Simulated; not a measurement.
# SiN₂H+ (triplet): the correlation ladder, cc-pVDZ

How much of the correlation energy of SiN₂H+ (triplet) does each wave-function method recover here?

Computed with an electronic-structure code, Gaussian basis. Level: cc-pVDZ, core rule «outside noble gas», up to 7 orbitals frozen.

To be run: UHF; CCSD(T) on ROHF; CCSD(T) on UHF; BCCD(T) on ROHF; CISD as a restricted active space (open shells left free, so some higher excitations enter); CCSDT(Q) on ROHF; CCSDT(Q) on UHF.

23 further runs of the same task are left out: 4 for a known fault of the program, 6 that didn't finish, 13 set aside as unsound or not needed. Runs told in other sessions of the task aren't counted.

### Step 1. The system

The geometry is a PBE0/def2-TZVP stationary point (not a proven minimum) of the parent state, kept for this charge and spin.

4 atoms, charge 1, spin multiplicity 3.

Atoms are counted from 1 here; the program's logs count them from 0.

Bond lengths: Si1–N2 1.658 Å, Si1–N3 1.658 Å, Si1–H4 1.472 Å, N2–N3 1.546 Å. Angles: N2–Si1–N3 55.6°, N2–Si1–H4 152.2°, N3–Si1–H4 152.2°, Si1–N2–N3 62.2°, Si1–N3–N2 62.2°.


### Step 2. UHF

in.yaml reads:

```yaml
crystal:
  periodic: [false, false, false]
  atoms:
    - {symbol: Si, position_ang: [0.000000, 0.000000, 0.693477]}
    - {symbol: N, position_ang: [0.000000, -0.773207, -0.773173]}
    - {symbol: N, position_ang: [0.000000, 0.773207, -0.773173]}
    - {symbol: H, position_ang: [0.000000, 0.000000, 2.165363]}
basis:
  gaussian: {orbitals: cc-pVDZ}
total_charge: 1
magnetization: {spin_polarized: true, initial_magnetization: 2}
hamiltonian: {xc: hf}
output: {orbitals: {seedname: orbitals}}
```

Command:

```sh
$ dft run in.yaml --threads 1 --pin off --events-out ev --progress --plain --max-ram 2393MiB
```

The log of the run:

```text
Functional definition: HF
  name "HF"
  cite "Fock, Z. Phys. 61, 126 (1930) doi:10.1007/BF01340294"
  parent pbe
  exchange = exact_x
  correlation = 0
503 factors; integrals over basis functions are off by at most 1.1e-3 eV
mean field evaluation 1: about -10823.3976 eV, gradient 2.5e1 eV
mean field evaluation 2: about -10823.4054 eV, gradient 2.5e1 eV
mean field evaluation 4: about -10827.4722 eV, gradient 2.7e0 eV
mean field evaluation 8: about -10827.6597 eV, gradient 2.5e-1 eV
mean field evaluation 16: about -10827.6738 eV, gradient 2.8e-2 eV
mean field evaluation 32: about -10827.6620 eV, gradient 9.3e-5 eV
mean field evaluation 64: about -10827.1045 eV, gradient 2.7e0 eV
mean field evaluation 96: about -10825.5344 eV, gradient 1.2e1 eV
mean field -10827.67386022 eV, -397.9096751021 hartree, gradient 2.2e-5 eV, S^2 2.220126; 4 other end points of the search recorded, 0 dependent functions left out
reference -10827.67386022 eV, -397.9096751021 hartree; 15, 13 occupied and 36, 38 virtual orbitals, 503 factors
Total energy: -10827.67386022 eV, -397.9096751021 hartree
```

Wall time 1.2 s (1 thread of Arm Neoverse V1, shared host).

From the report: ⟨S²⟩ of the determinant 2.220 (pure triplet: 2.00).

### Step 3. CCSD(T) on ROHF

in.yaml, as its differences from that of step 2:

```diff
@@ -10,4 +10,3 @@
 total_charge: 1
-magnetization: {spin_polarized: true, initial_magnetization: 2}
-hamiltonian: {xc: hf}
-output: {orbitals: {seedname: orbitals}}
+magnetization: {spin_polarized: false, initial_magnetization: 2}
+correlation: {method: ccsd_t, electrons: outside_noble_gas}
```

The command is unchanged.

The log of the run (excerpt; [...] marks lines left out):

```text
Functional definition: HF
  name "HF"
  cite "Fock, Z. Phys. 61, 126 (1930) doi:10.1007/BF01340294"
  parent pbe
[...]
503 factors; integrals over basis functions are off by at most 1.1e-3 eV
[...]
mean field -10826.94756083 eV, -397.8829840920 hartree, gradient 2.9e-6 eV, S^2 2.000000; 13 other end points of the search recorded, 0 dependent functions left out
[...]
determinant -10826.94756083 eV, -397.8829840920 hartree, with singles and doubles -10838.34002653 eV, -398.3016494842 hartree
determinant -10826.75428743 eV, -397.8758814254 hartree, with singles and doubles -10838.34085166 eV, -398.3016798071 hartree
determinant -10826.12745317 eV, -397.8528456913 hartree, with singles and doubles -10836.07103361 eV, -398.2182655323 hartree
determinant -10825.29815749 eV, -397.8223696373 hartree, with singles and doubles -10836.22124071 eV, -398.2237855416 hartree
determinant -10826.94756083 eV, -397.8829840920 hartree, with singles and doubles -10838.36065866 eV, -398.3024077012 hartree
determinant -10826.75428743 eV, -397.8758814254 hartree, with singles and doubles -10838.33994794 eV, -398.3016465963 hartree
[...]
7 core orbitals not correlated: weight in the atoms' cores, before any rotation towards them, 1.000 or more for the frozen orbitals, at most 0.000 for the correlated occupied ones
reference -10826.75428743 eV, -397.8758814254 hartree; 8, 6 occupied and 36, 38 virtual orbitals, 503 factors
second order -11.48926058 eV of doubles, -0.36249239 eV of singles
cycle   1  -11.58565530 eV  change    5.2e-6 eV  update   3.8e-6
perturbative correction -0.64849234 eV, -0.0238316538 hartree
Total energy: -10838.98843506 eV, -398.3254780583 hartree
```

Wall time 8 s (1 thread of Arm Neoverse V1, shared host).

From the report: correlation -12.2341 eV; T1 0.031; largest double amplitude 0.07.

### Step 4. CCSD(T) on UHF

in.yaml, as its differences from that of step 3:

```diff
@@ -10,3 +10,3 @@
 total_charge: 1
-magnetization: {spin_polarized: false, initial_magnetization: 2}
+magnetization: {spin_polarized: true, initial_magnetization: 2}
 correlation: {method: ccsd_t, electrons: outside_noble_gas}
```

Same command.

The log of the run (excerpt; [...] marks lines left out):

```text
Functional definition: HF
  name "HF"
  cite "Fock, Z. Phys. 61, 126 (1930) doi:10.1007/BF01340294"
  parent pbe
[...]
503 factors; integrals over basis functions are off by at most 1.1e-3 eV
[...]
mean field -10827.67386022 eV, -397.9096751021 hartree, gradient 2.3e-6 eV, S^2 2.220126; 11 other end points of the search recorded, 0 dependent functions left out
determinant -10827.67386022 eV, -397.9096751021 hartree, with singles and doubles -10838.39966604 eV, -398.3038411958 hartree
determinant -10827.66203144 eV, -397.9092404027 hartree, with singles and doubles -10838.42084188 eV, -398.3046193936 hartree
determinant -10826.34109413 eV, -397.8606968515 hartree, with singles and doubles -10836.07450898 eV, -398.2183932499 hartree
determinant -10826.20986860 eV, -397.8558744023 hartree, with singles and doubles -10836.29298520 eV, -398.2264221028 hartree
determinant -10827.67386022 eV, -397.9096751021 hartree, with singles and doubles -10838.41996889 eV, -398.3045873117 hartree
determinant -10827.66203144 eV, -397.9092404027 hartree, with singles and doubles -10838.42325764 eV, -398.3047081712 hartree
[...]
7 core orbitals not correlated: weight in the atoms' cores, before any rotation towards them, 1.000 or more for the frozen orbitals, at most 0.000 for the correlated occupied ones
reference -10827.66203144 eV, -397.9092404027 hartree; 8, 6 occupied and 36, 38 virtual orbitals, 503 factors
second order -10.07012317 eV of doubles, -0.00000000 eV of singles
cycle   1  -10.76122702 eV  change   -8.3e-7 eV  update   1.1e-6
perturbative correction -0.55583957 eV, -0.0204267276 hartree
Total energy: -10838.97909804 eV, -398.3251349291 hartree
```

Wall time 9 s (1 thread of Arm Neoverse V1, shared host).

From the report: ⟨S²⟩ of the determinant 2.222 (pure triplet: 2.00); correlation -11.3171 eV; T1 0.041; largest double amplitude 0.07.

### Step 5. BCCD(T) on ROHF

in.yaml, as its differences from that of step 4:

```diff
@@ -10,3 +10,3 @@
 total_charge: 1
-magnetization: {spin_polarized: true, initial_magnetization: 2}
-correlation: {method: ccsd_t, electrons: outside_noble_gas}
+magnetization: {spin_polarized: false, initial_magnetization: 2}
+correlation: {method: bccd_t, electrons: outside_noble_gas}
```

Launched as before.

The log of the run (excerpt; [...] marks lines left out):

```text
Functional definition: HF
  name "HF"
  cite "Fock, Z. Phys. 61, 126 (1930) doi:10.1007/BF01340294"
  parent pbe
[...]
503 factors; integrals over basis functions are off by at most 1.1e-3 eV
[...]
mean field -10826.94756083 eV, -397.8829840920 hartree, gradient 2.9e-6 eV, S^2 2.000000; 13 other end points of the search recorded, 0 dependent functions left out
[...]
determinant -10826.94756083 eV, -397.8829840920 hartree, with singles and doubles -10838.34002653 eV, -398.3016494842 hartree
determinant -10826.75428743 eV, -397.8758814254 hartree, with singles and doubles -10838.34085166 eV, -398.3016798071 hartree
determinant -10826.12745317 eV, -397.8528456913 hartree, with singles and doubles -10836.07103361 eV, -398.2182655323 hartree
determinant -10825.29815749 eV, -397.8223696373 hartree, with singles and doubles -10836.22124071 eV, -398.2237855416 hartree
determinant -10826.94756083 eV, -397.8829840920 hartree, with singles and doubles -10838.36065866 eV, -398.3024077012 hartree
determinant -10826.75428743 eV, -397.8758814254 hartree, with singles and doubles -10838.33994794 eV, -398.3016465963 hartree
[...]
7 core orbitals not correlated: weight in the atoms' cores, before any rotation towards them, 1.000 or more for the frozen orbitals, at most 0.000 for the correlated occupied ones
reference -10826.75428743 eV, -397.8758814254 hartree; 8, 6 occupied and 36, 38 virtual orbitals, 503 factors
second order -11.48926058 eV of doubles, -0.36249239 eV of singles
cycle   1  -11.57305770 eV  change    1.3e-2 eV  update   1.2e-2
[...]
cycle   9  -11.58338210 eV  change   -4.0e-6 eV  update   1.1e-5
perturbative correction -0.64884789 eV, -0.0238447200 hartree
Total energy: -10838.98651742 eV, -398.3254075861 hartree
```

It took 9 s on 1 thread of Arm Neoverse V1, shared host.

From the report: correlation -12.2322 eV; largest double amplitude 0.07.

### Step 6. CISD as a restricted active space (open shells left free, so some higher excitations enter)

in.yaml, as its differences from that of step 5:

```diff
@@ -11,2 +11,2 @@
 magnetization: {spin_polarized: false, initial_magnetization: 2}
-correlation: {method: bccd_t, electrons: outside_noble_gas}
+correlation: {active_space: {ras: {orbitals: [6, 2, 36], electrons: 14, max_holes: 2, max_particles: 2}, fixed_orbitals: true}}
```

The command is unchanged.

The log of the run:

```text
Functional definition: HF
  name "HF"
  cite "Fock, Z. Phys. 61, 126 (1930) doi:10.1007/BF01340294"
  parent pbe
  exchange = exact_x
  correlation = 0
503 factors; integrals over basis functions are off by at most 1.1e-3 eV
mean field evaluation 1: about -10823.3394 eV, gradient 3.3e1 eV
mean field evaluation 2: about -10823.3472 eV, gradient 3.3e1 eV
mean field evaluation 4: about -10826.7173 eV, gradient 2.7e0 eV
mean field evaluation 8: about -10826.7543 eV, gradient 2.8e-4 eV
mean field evaluation 16: about -10826.7239 eV, gradient 9.5e-1 eV
mean field evaluation 32: about -10826.8396 eV, gradient 6.8e-1 eV
mean field evaluation 64: about -10826.7543 eV, gradient 1.2e-4 eV
mean field evaluation 96: about -10826.9250 eV, gradient 1.7e0 eV
mean field -10826.94756083 eV, -397.8829840920 hartree, gradient 2.9e-6 eV, S^2 2.000000; 11 other end points of the search recorded, 0 dependent functions left out
reference -10826.94756083 eV, -397.8829840920 hartree; 15, 13 occupied and 36, 38 virtual orbitals, 503 factors
state -10836.81488042 eV, -398.2456013985 hartree
Total energy: -10836.81488042 eV, -398.2456013985 hartree
```

Wall time 9.5 s (1 thread of Arm Neoverse V1, shared host).

From the report: 201,774 determinants.

### Step 7. CCSDT(Q) on ROHF

in.yaml, as its differences from that of step 6:

```diff
@@ -11,2 +11,2 @@
 magnetization: {spin_polarized: false, initial_magnetization: 2}
-correlation: {active_space: {ras: {orbitals: [6, 2, 36], electrons: 14, max_holes: 2, max_particles: 2}, fixed_orbitals: true}}
+correlation: {method: ccsdt_q, electrons: outside_noble_gas}
```

The command is unchanged.

The log of the run (excerpt; [...] marks lines left out):

```text
Functional definition: HF
  name "HF"
  cite "Fock, Z. Phys. 61, 126 (1930) doi:10.1007/BF01340294"
  parent pbe
[...]
977 factors; integrals over basis functions are off by at most 1.4e-7 eV
[...]
mean field -10826.94768708 eV, -397.8829887314 hartree, gradient 1.9e-6 eV, S^2 2.000000; 13 other end points of the search recorded, 0 dependent functions left out
[...]
determinant -10826.94768708 eV, -397.8829887314 hartree, with singles and doubles -10838.34014409 eV, -398.3016538044 hartree
determinant -10826.75441720 eV, -397.8758861945 hartree, with singles and doubles -10838.34096869 eV, -398.3016841079 hartree
determinant -10826.12757664 eV, -397.8528502288 hartree, with singles and doubles -10836.07115347 eV, -398.2182699371 hartree
determinant -10825.29829288 eV, -397.8223746126 hartree, with singles and doubles -10836.22136620 eV, -398.2237901532 hartree
determinant -10826.94768708 eV, -397.8829887314 hartree, with singles and doubles -10838.36077576 eV, -398.3024120044 hartree
determinant -10826.75441720 eV, -397.8758861945 hartree, with singles and doubles -10838.34006570 eV, -398.3016509236 hartree
7 core orbitals not correlated: weight in the atoms' cores, before any rotation towards them, 1.000 or more for the frozen orbitals, at most 0.000 for the correlated occupied ones
reference -10826.75441720 eV, -397.8758861945 hartree; 8, 6 occupied and 36, 38 virtual orbitals, 977 factors
second order -11.48927127 eV of doubles, -0.36249046 eV of singles
cycle   1  -10.73203214 eV  change     1.1e0 eV  update   1.6e-1
[...]
cycle  20  -12.23430688 eV  change    9.5e-8 eV  update   5.4e-7
perturbative correction -0.10431501 eV, -0.0038335058 hartree
Total energy: -10839.09303909 eV, -398.3293221855 hartree
```

Wall time 4.3 min (1 thread of Arm Neoverse V1, shared host); peak memory 1.5 GiB.

From the report: correlation -12.3386 eV; T1 0.032; largest double amplitude 0.09.

### Step 8. CCSDT(Q) on UHF

in.yaml, as its differences from that of step 7:

```diff
@@ -10,3 +10,3 @@
 total_charge: 1
-magnetization: {spin_polarized: false, initial_magnetization: 2}
+magnetization: {spin_polarized: true, initial_magnetization: 2}
 correlation: {method: ccsdt_q, electrons: outside_noble_gas}
```

Same command.

The log of the run (excerpt; [...] marks lines left out):

```text
Functional definition: HF
  name "HF"
  cite "Fock, Z. Phys. 61, 126 (1930) doi:10.1007/BF01340294"
  parent pbe
[...]
977 factors; integrals over basis functions are off by at most 1.4e-7 eV
[...]
mean field -10827.67398717 eV, -397.9096797674 hartree, gradient 2.3e-6 eV, S^2 2.220126; 10 other end points of the search recorded, 0 dependent functions left out
determinant -10827.67398717 eV, -397.9096797674 hartree, with singles and doubles -10838.39978302 eV, -398.3038454949 hartree
determinant -10827.66215815 eV, -397.9092450590 hartree, with singles and doubles -10838.42095920 eV, -398.3046237050 hartree
determinant -10826.34121735 eV, -397.8607013798 hartree, with singles and doubles -10836.07462843 eV, -398.2183976396 hartree
determinant -10826.21000222 eV, -397.8558793129 hartree, with singles and doubles -10836.29311021 eV, -398.2264266970 hartree
determinant -10827.67398717 eV, -397.9096797674 hartree, with singles and doubles -10838.42008653 eV, -398.3045916349 hartree
determinant -10827.66215815 eV, -397.9092450590 hartree, with singles and doubles -10838.42337496 eV, -398.3047124826 hartree
7 core orbitals not correlated: weight in the atoms' cores, before any rotation towards them, 1.000 or more for the frozen orbitals, at most 0.000 for the correlated occupied ones
reference -10827.66215815 eV, -397.9092450590 hartree; 8, 6 occupied and 36, 38 virtual orbitals, 977 factors
second order -10.07013749 eV of doubles, -0.00000000 eV of singles
cycle   1  -9.96110437 eV  change    1.1e-1 eV  update   1.5e-1
[...]
cycle  19  -11.34554639 eV  change    3.6e-7 eV  update   1.2e-6
perturbative correction -0.08659280 eV, -0.0031822266 hartree
Total energy: -10839.09429734 eV, -398.3293684253 hartree
```

Run time: 85 s. Hardware: 1 thread of Arm Neoverse V1, shared host; peak memory 1 GiB.

From the report: ⟨S²⟩ of the determinant 2.222 (pure triplet: 2.00); correlation -11.4321 eV; T1 0.042; largest double amplitude 0.09.

### Step 9. The ladder

No level here is safe as a reference; RCCSDT(Q) serves as a yardstick only. Rows without a time are mean-field rows or come out of runs for another level: lower rungs of the coupled-cluster runs, or the Hartree-Fock search.

Differences are taken before rounding.

```
   method  energy from the lowest ROHF (kJ/mol)  from RCCSDT(Q) (kJ/mol)     time
      UHF                                -70.1                  +1101.8    1.2 s
     RMP2                              -1124.9                    +47.0         
     UMP2                              -1040.6                   +131.3         
     CISD                               -952.1                   +219.8    9.5 s
    RCCSD                              -1099.2                    +72.7         
    UCCSD                              -1107.2                    +64.6         
 RCCSD(T)                              -1161.8                    +10.1      8 s
 UCCSD(T)                              -1160.9                    +11.0      9 s
  BCCD(T)                              -1161.6                    +10.3      9 s
   RCCSDT                              -1161.8                    +10.1         
   UCCSDT                              -1163.6                     +8.2         
RCCSDT(Q)                              -1171.9                        0  4.3 min
UCCSDT(Q)                              -1172.0                     -0.1     85 s
```

Among the levels timed on like hardware and quicker than the yardstick, those that no quicker one beats, quickest first: UHF (1.2 s, +1101.8 kJ/mol); RCCSD(T) (8 s, +10.1 kJ/mol); UCCSDT(Q) (85 s, -0.1 kJ/mol).


### Step 10. What came out

```
                     quantity          value
RCCSDT(Q) from the ROHF energy    -12.1455 eV
          RMP2 from RCCSDT(Q)   +47.0 kJ/mol
          UMP2 from RCCSDT(Q)  +131.3 kJ/mol
         RCCSD from RCCSDT(Q)   +72.7 kJ/mol
      RCCSD(T) from RCCSDT(Q)   +10.1 kJ/mol
      UCCSD(T) from RCCSDT(Q)   +11.0 kJ/mol
     UCCSDT(Q) from RCCSDT(Q)    -0.1 kJ/mol
                T1 diagnostic          0.031
```

What this shows: RCCSD(T) misses by +10.1 kJ/mol, 0.9 % of the correlation energy. Coupled cluster took another determinant than the lowest Hartree-Fock one. Warnings: spin contamination; coupled cluster took another determinant than the lowest.

With open shells the CI space here admits some higher excitations, so it is larger than plain CISD.
